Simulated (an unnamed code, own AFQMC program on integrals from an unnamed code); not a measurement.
# AlNH (doublet): quantum Monte Carlo beside coupled cluster at angle Al1–N2–H3 = 91.3°, cc-pVDZ

How near does AFQMC come to the top of the ladder for AlNH (doublet)?

The runs use the unnamed code, Gaussian basis, and an in-house AFQMC program on its integrals; all values are calculated; cc-pVDZ, frozen cores.

Plan: PBE (unrestricted); r2SCAN (unrestricted); PBE0 (unrestricted); B3LYP (unrestricted); wB97M-V (unrestricted); B2PLYP (unrestricted); CCSD(T) on UHF; CCSDT(Q) on UHF; Phaseless AFQMC, CISD trial on UHF; Phaseless AFQMC, single-determinant trial on UHF; Free-projection AFQMC, CISD trial on UHF.

10 further runs of the same task are left out: 10 that didn't finish.

## Step 1: The system

The geometry derives from a PBE0/def2-TZVP stationary point (not a proven minimum). One angle is set to the value named; bond lengths are kept.

3 atoms, charge 0, spin multiplicity 2.

Atoms are counted from 1 here; the program's logs count them from 0.

Bond lengths: Al1–N2 1.737 Å, N2–H3 1.016 Å. Angles: Al1–N2–H3 91.3°.

## Step 2: PBE (unrestricted)

Contents of in.yaml:

```yaml
crystal:
  periodic: [false, false, false]
  atoms:
    - {symbol: Al, position_ang: [0.000000, 0.233907, 0.576562]}
    - {symbol: N, position_ang: [0.000000, -0.481846, -1.006583]}
    - {symbol: H, position_ang: [0.000000, 0.434467, -1.446159]}
basis:
  gaussian: {orbitals: cc-pVDZ}
magnetization: {spin_polarized: true, initial_magnetization: 1}
hamiltonian: {xc: {name: PBE}}
output: {orbitals: {seedname: orbitals}}
```

Started as:

```console
> dft run in.yaml --threads 1 --pin off --events-out ev --progress --plain --max-ram 1382MiB
```

What it wrote:

```text
Functional definition: PBE
  name "PBE"
  cite "Perdew, Burke & Ernzerhof, Phys. Rev. Lett. 77, 3865 (1996) doi:10.1103/PhysRevLett.77.3865"
  parent pbe
  parameter kappa = 0.804
  parameter beta = 0.06672455060314922
  exchange = pbe_x(kappa = kappa, mu = beta*pi^2/3)
  correlation = pbe_c(beta = beta)
362 factors; integrals over basis functions are off by at most 1.2e-3 eV
mean field evaluation 1: about -8078.7378 eV, gradient 5.7e1 eV
mean field evaluation 2: about -7920.5894 eV, gradient 1.1e2 eV
mean field evaluation 4: about -8086.7821 eV, gradient 3.6e1 eV
mean field evaluation 8: about -8095.4766 eV, gradient 2.3e-1 eV
mean field evaluation 16: about -8095.4783 eV, gradient 9.0e-4 eV
mean field evaluation 32: about -8094.1524 eV, gradient 8.0e0 eV
mean field -8095.47833396 eV, -297.5033414608 hartree, gradient 2.3e-5 eV, S^2 0.758098; 4 other end points of the search recorded, 0 dependent functions left out
reference -8095.47836285 eV, -297.5033425223 hartree; 11, 10 occupied and 26, 27 virtual orbitals, 362 factors
Total energy: -8095.47836285 eV, -297.5033425223 hartree
```

It took 1.7 s on 1 thread of Intel Xeon Platinum 8259CL at 2.50GHz (Skylake/Cascade Lake), shared host.

From the report: ⟨S²⟩ of the determinant 0.758 (pure doublet: 0.75).

## Step 3: r2SCAN (unrestricted)

in.yaml: that of step 2 with these lines changed.

```diff
@@ -9,3 +9,2 @@
 magnetization: {spin_polarized: true, initial_magnetization: 1}
-hamiltonian: {xc: {name: PBE}}
-output: {orbitals: {seedname: orbitals}}
+hamiltonian: {xc: {name: r2SCAN}}
```

Same command.

What it wrote:

```text
Functional definition: r2SCAN
  name "r2SCAN"
  cite "Furness, Kaplan, Ning, Perdew & Sun, J. Phys. Chem. Lett. 11, 8208 (2020) doi:10.1021/acs.jpclett.0c02405"
  cite "Furness, Kaplan, Ning, Perdew & Sun, J. Phys. Chem. Lett. 11, 9248 (2020) doi:10.1021/acs.jpclett.0c03077"
  parent r2scan
  parameter k0 = 0.174
  parameter k1 = 0.065
  parameter a1 = 4.9479
  exchange = r2scan_x(k0 = k0, k1 = k1, a1 = a1)
  correlation = r2scan_c
362 factors; integrals over basis functions are off by at most 1.2e-3 eV
mean field evaluation 1: about -8084.6778 eV, gradient 5.3e1 eV
mean field evaluation 2: about -7940.4737 eV, gradient 1.1e2 eV
mean field evaluation 4: about -8095.2841 eV, gradient 2.5e1 eV
mean field evaluation 8: about -8099.2894 eV, gradient 2.1e-1 eV
mean field evaluation 16: about -8099.2931 eV, gradient 5.3e-4 eV
mean field evaluation 32: about -8098.0971 eV, gradient 8.2e0 eV
mean field -8099.29308803 eV, -297.6435310870 hartree, gradient 3.4e-5 eV, S^2 0.772611; 4 other end points of the search recorded, 0 dependent functions left out
reference -8099.29310000 eV, -297.6435315269 hartree; 11, 10 occupied and 26, 27 virtual orbitals, 362 factors
Total energy: -8099.29310000 eV, -297.6435315269 hartree
```

Wall time 3.2 s (1 thread of Intel Xeon Platinum 8259CL at 2.50GHz (Skylake/Cascade Lake), shared host).

From the report: ⟨S²⟩ of the determinant 0.773 (pure doublet: 0.75).

## Step 4: PBE0 (unrestricted)

in.yaml: that of step 3 with these lines changed.

```diff
@@ -9,2 +9,3 @@
 magnetization: {spin_polarized: true, initial_magnetization: 1}
-hamiltonian: {xc: {name: r2SCAN}}
+hamiltonian: {xc: {name: PBE0}}
+output: {orbitals: {seedname: orbitals}}
```

Same command.

What it wrote:

```text
Functional definition: PBE0
  name "PBE0"
  cite "Adamo & Barone, J. Chem. Phys. 110, 6158 (1999) doi:10.1063/1.478522"
  cite "Perdew, Burke & Ernzerhof, Phys. Rev. Lett. 77, 3865 (1996) doi:10.1103/PhysRevLett.77.3865"
  parent pbe
  parameter a = 0.25
  parameter kappa = 0.804
  parameter beta = 0.06672455060314922
  exchange = (1 - a)*pbe_x(kappa = kappa, mu = beta*pi^2/3) + a*exact_x
  correlation = pbe_c(beta = beta)
362 factors; integrals over basis functions are off by at most 1.2e-3 eV
mean field evaluation 1: about -8083.5471 eV, gradient 4.8e1 eV
mean field evaluation 2: about -7971.3022 eV, gradient 1.1e2 eV
mean field evaluation 4: about -8095.3022 eV, gradient 9.1e0 eV
mean field evaluation 8: about -8095.8902 eV, gradient 2.2e-1 eV
mean field evaluation 16: about -8095.9429 eV, gradient 3.2e-3 eV
mean field evaluation 32: about -8095.6070 eV, gradient 3.5e0 eV
mean field -8095.94286948 eV, -297.5204128262 hartree, gradient 3.6e-6 eV, S^2 0.770488; 1 other end points of the search recorded, 0 dependent functions left out
reference -8095.94289123 eV, -297.5204136255 hartree; 11, 10 occupied and 26, 27 virtual orbitals, 362 factors
Total energy: -8095.94289123 eV, -297.5204136255 hartree
```

Wall time 1.7 s (1 thread of Intel Xeon Platinum 8259CL at 2.50GHz (Skylake/Cascade Lake), shared host).

From the report: ⟨S²⟩ of the determinant 0.770 (pure doublet: 0.75).

## Step 5: B3LYP (unrestricted)

in.yaml: that of step 4 with these lines changed.

```diff
@@ -9,3 +9,2 @@
 magnetization: {spin_polarized: true, initial_magnetization: 1}
-hamiltonian: {xc: {name: PBE0}}
-output: {orbitals: {seedname: orbitals}}
+hamiltonian: {xc: {name: B3LYP}}
```

Launched as before.

What it wrote:

```text
Functional definition: B3LYP
  name "B3LYP"
  cite "Stephens, Devlin, Chabalowski & Frisch, J. Phys. Chem. 98, 11623 (1994) doi:10.1021/j100096a001"
  cite "Becke, Phys. Rev. A 38, 3098 (1988) doi:10.1103/PhysRevA.38.3098"
  cite "Lee, Yang & Parr, Phys. Rev. B 37, 785 (1988) doi:10.1103/PhysRevB.37.785"
  cite "Vosko, Wilk & Nusair, Can. J. Phys. 58, 1200 (1980) doi:10.1139/p80-159"
  parameter a0 = 0.2
  parameter ax = 0.72
  parameter ac = 0.81
  exchange = (1 - a0 - ax)*slater_x + ax*b88_x + a0*exact_x
  correlation = (1 - ac)*vwn_rpa_c + ac*lyp_c
362 factors; integrals over basis functions are off by at most 1.2e-3 eV
mean field evaluation 1: about -8087.3593 eV, gradient 5.2e1 eV
mean field evaluation 2: about -7958.9235 eV, gradient 1.1e2 eV
mean field evaluation 4: about -8100.1264 eV, gradient 1.4e1 eV
mean field evaluation 8: about -8101.4012 eV, gradient 1.5e-1 eV
mean field evaluation 16: about -8101.4423 eV, gradient 2.2e-3 eV
mean field -8101.44230834 eV, -297.7225134768 hartree, gradient 1.4e-5 eV, S^2 0.764116; 1 other end points of the search recorded, 0 dependent functions left out
reference -8101.44248365 eV, -297.7225199193 hartree; 11, 10 occupied and 26, 27 virtual orbitals, 362 factors
Total energy: -8101.44248365 eV, -297.7225199193 hartree
```

It took 1.4 s on 1 thread of Intel Xeon Platinum 8259CL at 2.50GHz (Skylake/Cascade Lake), shared host.

From the report: ⟨S²⟩ of the determinant 0.764 (pure doublet: 0.75).

## Step 6: wB97M-V (unrestricted)

in.yaml: that of step 5 with these lines changed.

```diff
@@ -9,2 +9,3 @@
 magnetization: {spin_polarized: true, initial_magnetization: 1}
-hamiltonian: {xc: {name: B3LYP}}
+hamiltonian: {xc: {name: wB97M-V}}
+output: {orbitals: {seedname: orbitals}}
```

The command is unchanged.

What it wrote:

```text
Functional definition: wB97M-V
  name "wB97M-V"
  cite "Mardirossian & Head-Gordon, J. Chem. Phys. 144, 214110 (2016) doi:10.1063/1.4952647"
  cite "Becke, J. Chem. Phys. 107, 8554 (1997) doi:10.1063/1.475007"
  cite "Vydrov & Van Voorhis, J. Chem. Phys. 133, 244103 (2010) doi:10.1063/1.3521275"
  # Of w^i u^j: cxij and so on, Table III.
  parameter omega = 0.3/bohr
  parameter cx = 0.15
  parameter cx01 = 1.007
  parameter cx10 = 0.259
  parameter css00 = 0.443
  parameter css04 = -1.437
  parameter css10 = -4.535
  parameter css20 = -3.390
  parameter css43 = 4.278
  parameter cos00 = 1.000
  parameter cos10 = 1.358
  parameter cos20 = 2.924
  parameter cos21 = -8.812
  parameter cos60 = -1.390
  parameter cos61 = 9.142
  parameter b = 6.0
  parameter c = 0.01
  gx(w, u) = 1 - cx + cx01*u + cx10*w
  gss(w, u) = css00 + css04*u^4 + css10*w + css20*w^2 + css43*w^4*u^3
  gos(w, u) = cos00 + cos10*w + (cos20 + cos21*u)*w^2 + (cos60 + cos61*u)*w^6
  exchange = spin_sum(e_x_unif_sr(omega)*gx(b97_w, b97_u_x)) + cx*exact_x_sr(omega) + exact_x_lr(omega)
  correlation = spin_sum(e_c_pw_mod_same_spin*gss(b97_w, b97_u_same))
      + integral(e_c_pw_mod_opposite_spin*gos(b97_w_opposite, b97_u_opposite)) + vv10(b, c)
362 factors; integrals over basis functions are off by at most 1.2e-3 eV
116 factors; integrals over basis functions are off by at most 1.8e-5 eV
mean field evaluation 1: about -8090.8418 eV, gradient 4.1e1 eV
mean field evaluation 2: about -8053.5778 eV, gradient 8.5e1 eV
mean field evaluation 4: about -8099.7481 eV, gradient 2.0e0 eV
mean field evaluation 8: about -8099.8717 eV, gradient 2.2e-1 eV
mean field evaluation 16: about -8099.8761 eV, gradient 8.7e-4 eV
mean field evaluation 32: about -8099.8667 eV, gradient 8.7e-1 eV
mean field -8099.87611795 eV, -297.6649570413 hartree, gradient 4.1e-6 eV, S^2 0.762681; 1 other end points of the search recorded, 0 dependent functions left out
reference -8099.87615225 eV, -297.6649583019 hartree; 11, 10 occupied and 26, 27 virtual orbitals, 362 factors
Total energy: -8099.87615225 eV, -297.6649583019 hartree
```

Run time: 6 s. Hardware: 1 thread of Intel Xeon Platinum 8259CL at 2.50GHz (Skylake/Cascade Lake), shared host.

From the report: ⟨S²⟩ of the determinant 0.763 (pure doublet: 0.75).

## Step 7: B2PLYP (unrestricted)

in.yaml: that of step 6 with these lines changed.

```diff
@@ -9,3 +9,3 @@
 magnetization: {spin_polarized: true, initial_magnetization: 1}
-hamiltonian: {xc: {name: wB97M-V}}
-output: {orbitals: {seedname: orbitals}}
+hamiltonian: {xc: {name: B2PLYP}}
+correlation: {electrons: outside_noble_gas}
```

The command is unchanged.

What it wrote:

```text
Functional definition: B2PLYP
  name "B2PLYP"
  cite "Grimme, J. Chem. Phys. 124, 034108 (2006) doi:10.1063/1.2148954"
  cite "Becke, Phys. Rev. A 38, 3098 (1988) doi:10.1103/PhysRevA.38.3098"
  cite "Lee, Yang & Parr, Phys. Rev. B 37, 785 (1988) doi:10.1103/PhysRevB.37.785"
  parameter a = 0.53
  parameter c = 0.27
  exchange = (1 - a)*b88_x + a*exact_x
  correlation = (1 - c)*lyp_c + c*(mp2_os + mp2_ss)
362 factors; integrals over basis functions are off by at most 1.2e-3 eV
mean field evaluation 1: about -8084.8647 eV, gradient 4.1e1 eV
mean field evaluation 2: about -8084.8667 eV, gradient 4.1e1 eV
mean field evaluation 4: about -8093.1103 eV, gradient 9.4e0 eV
mean field evaluation 8: about -8094.1946 eV, gradient 3.6e-1 eV
mean field evaluation 16: about -8094.2046 eV, gradient 2.1e-3 eV
mean field evaluation 32: about -8094.2049 eV, gradient 1.2e-1 eV
mean field evaluation 64: about -8094.2055 eV, gradient 4.6e-2 eV
mean field evaluation 96: about -8094.1110 eV, gradient 7.7e-1 eV
mean field -8094.20566314 eV, -297.4565716706 hartree, gradient 6.3e-8 eV, S^2 0.794854; 7 other end points of the search recorded, 0 dependent functions left out
6 core orbitals not correlated: weight in the atoms' cores, before any rotation towards them, 1.000 or more for the frozen orbitals, at most 0.000 for the correlated occupied ones
reference -8094.20577415 eV, -297.4565757502 hartree; 5, 4 occupied and 26, 27 virtual orbitals, 362 factors
second order -7.05718498 eV of doubles, -0.00000000 eV of singles
Total energy: -8096.11121409 eV, -297.5265993766 hartree
```

Wall time 7 s (1 thread of Intel Xeon Platinum 8259CL at 2.50GHz (Skylake/Cascade Lake), shared host).

From the report: ⟨S²⟩ of the determinant 0.795 (pure doublet: 0.75).

## Step 8: CCSD(T) on UHF

in.yaml: that of step 7 with these lines changed.

```diff
@@ -9,3 +9,2 @@
 magnetization: {spin_polarized: true, initial_magnetization: 1}
-hamiltonian: {xc: {name: B2PLYP}}
-correlation: {electrons: outside_noble_gas}
+correlation: {method: ccsd_t, electrons: outside_noble_gas, hamiltonian_folder: ham}
```

The command is unchanged.

What it wrote:

```text
Functional definition: HF
  name "HF"
  cite "Fock, Z. Phys. 61, 126 (1930) doi:10.1007/BF01340294"
  parent pbe
  exchange = exact_x
  correlation = 0
362 factors; integrals over basis functions are off by at most 1.2e-3 eV
mean field evaluation 1: about -8072.9367 eV, gradient 3.0e1 eV
mean field evaluation 2: about -8072.9393 eV, gradient 3.0e1 eV
mean field evaluation 4: about -8077.9920 eV, gradient 2.8e0 eV
mean field evaluation 8: about -8078.4330 eV, gradient 4.9e-1 eV
mean field evaluation 16: about -8078.4859 eV, gradient 6.6e-1 eV
mean field evaluation 32: about -8078.3686 eV, gradient 9.0e-1 eV
mean field evaluation 64: about -8078.4550 eV, gradient 9.8e-7 eV
mean field evaluation 96: about -8067.9690 eV, gradient 2.1e1 eV
mean field evaluation 128: about -8075.3662 eV, gradient 8.6e0 eV
mean field evaluation 160: about -8078.2932 eV, gradient 4.0e0 eV
mean field evaluation 192: about -8078.5893 eV, gradient 1.1e0 eV
mean field evaluation 224: about -8076.4645 eV, gradient 1.6e0 eV
mean field evaluation 256: about -8077.9717 eV, gradient 2.5e0 eV
mean field evaluation 288: about -8073.6449 eV, gradient 7.6e0 eV
mean field evaluation 320: about -8078.5907 eV, gradient 1.2e0 eV
mean field evaluation 352: about -8075.4973 eV, gradient 6.4e-2 eV
mean field evaluation 384: about -8075.2467 eV, gradient 3.4e-2 eV
mean field evaluation 416: about -8075.9391 eV, gradient 1.7e1 eV
mean field evaluation 448: about -8074.9226 eV, gradient 1.2e0 eV
mean field evaluation 480: about -8073.4268 eV, gradient 1.5e-3 eV
mean field evaluation 512: about -8072.7187 eV, gradient 6.0e-4 eV
mean field evaluation 544: about -8071.9333 eV, gradient 4.7e-1 eV
mean field evaluation 576: about -8076.9650 eV, gradient 2.2e0 eV
mean field evaluation 608: about -8076.8675 eV, gradient 1.7e0 eV
mean field evaluation 640: about -8076.5297 eV, gradient 1.3e0 eV
mean field evaluation 672: about -8073.5855 eV, gradient 1.2e1 eV
mean field evaluation 704: about -8074.5890 eV, gradient 3.2e0 eV
mean field evaluation 736: about -8067.4133 eV, gradient 1.4e1 eV
mean field evaluation 768: about -8078.6051 eV, gradient 6.6e-2 eV
mean field evaluation 800: about -8074.8235 eV, gradient 8.7e0 eV
mean field evaluation 832: about -8076.1691 eV, gradient 1.3e1 eV
mean field evaluation 864: about -8068.6113 eV, gradient 1.7e1 eV
mean field evaluation 896: about -8078.4514 eV, gradient 2.9e-1 eV
mean field evaluation 928: about -8073.9156 eV, gradient 8.0e0 eV
mean field evaluation 960: about -8075.2302 eV, gradient 5.2e-1 eV
mean field evaluation 992: about -8078.4525 eV, gradient 2.3e-1 eV
mean field evaluation 1024: about -8078.6067 eV, gradient 6.4e-3 eV
mean field evaluation 1056: about -8078.6067 eV, gradient 4.8e-3 eV
mean field evaluation 1088: about -8074.8889 eV, gradient 5.5e0 eV
mean field evaluation 1120: about -8078.6067 eV, gradient 7.9e-3 eV
mean field evaluation 1152: about -8077.1872 eV, gradient 2.6e0 eV
mean field evaluation 1184: about -8075.4972 eV, gradient 1.0e-2 eV
mean field evaluation 1216: about -8075.5358 eV, gradient 1.1e-3 eV
mean field evaluation 1248: about -8077.7213 eV, gradient 3.7e-3 eV
mean field -8078.65310716 eV, -296.8850257803 hartree, gradient 2.3e-6 eV, S^2 0.934185; 22 other end points of the search recorded, 0 dependent functions left out
determinant -8078.65310716 eV, -296.8850257803 hartree, with singles and doubles -8084.32069715 eV, -297.0933058710 hartree
determinant -8078.60674459 eV, -296.8833219873 hartree, with singles and doubles -8084.24316005 eV, -297.0904564350 hartree
determinant -8078.45500903 eV, -296.8777458084 hartree, with singles and doubles -8084.52451033 eV, -297.1007958673 hartree
determinant -8077.72780657 eV, -296.8510216108 hartree, with singles and doubles -8084.27588908 eV, -297.0916592048 hartree
determinant -8077.72127254 eV, -296.8507814897 hartree, with singles and doubles -8084.36506250 eV, -297.0949362673 hartree
determinant -8076.59885151 eV, -296.8095332777 hartree, with singles and doubles -8081.49135738 eV, -296.9893295523 hartree
determinant -8075.53575501 eV, -296.7704652019 hartree, with singles and doubles -8080.61208771 eV, -296.9570169878 hartree
determinant -8075.49718409 eV, -296.7690477467 hartree, with singles and doubles -8081.08216601 eV, -296.9742920465 hartree
determinant -8075.30122885 eV, -296.7618465246 hartree, with singles and doubles -8080.98658839 eV, -296.9707796338 hartree
determinant -8075.24675366 eV, -296.7598445981 hartree, with singles and doubles -8081.03346860 eV, -296.9725024497 hartree
determinant -8078.65310716 eV, -296.8850257803 hartree, with singles and doubles -8084.23817413 eV, -297.0902732057 hartree
determinant -8078.60674459 eV, -296.8833219873 hartree, with singles and doubles -8084.24361647 eV, -297.0904732082 hartree
determinant -8078.45500903 eV, -296.8777458084 hartree, with singles and doubles -8084.54543009 eV, -297.1015646539 hartree
determinant -8077.72780657 eV, -296.8510216108 hartree, with singles and doubles -8084.37401340 eV, -297.0952652068 hartree
determinant -8077.72127254 eV, -296.8507814897 hartree, with singles and doubles -8084.41426186 eV, -297.0967443104 hartree
6 core orbitals not correlated: weight in the atoms' cores, before any rotation towards them, 1.000 or more for the frozen orbitals, at most 0.000 for the correlated occupied ones
reference -8078.45500903 eV, -296.8777458084 hartree; 5, 4 occupied and 26, 27 virtual orbitals, 362 factors
second order -5.22312420 eV of doubles, -0.00000000 eV of singles
cycle   1  -6.09042181 eV  change   -7.5e-7 eV  update   4.3e-6
perturbative correction -0.23863507 eV, -0.0087696770 hartree
Total energy: -8084.78406591 eV, -297.1103343586 hartree
```

Wall time 10 s (1 thread of Intel Xeon Platinum 8259CL at 2.50GHz (Skylake/Cascade Lake), shared host).

From the report: ⟨S²⟩ of the determinant 0.860 (pure doublet: 0.75); correlation -6.3291 eV; T1 0.069; largest double amplitude 0.07.

This run also writes the integrals to the folder ham.

(Part 1 of 2 ends here.)
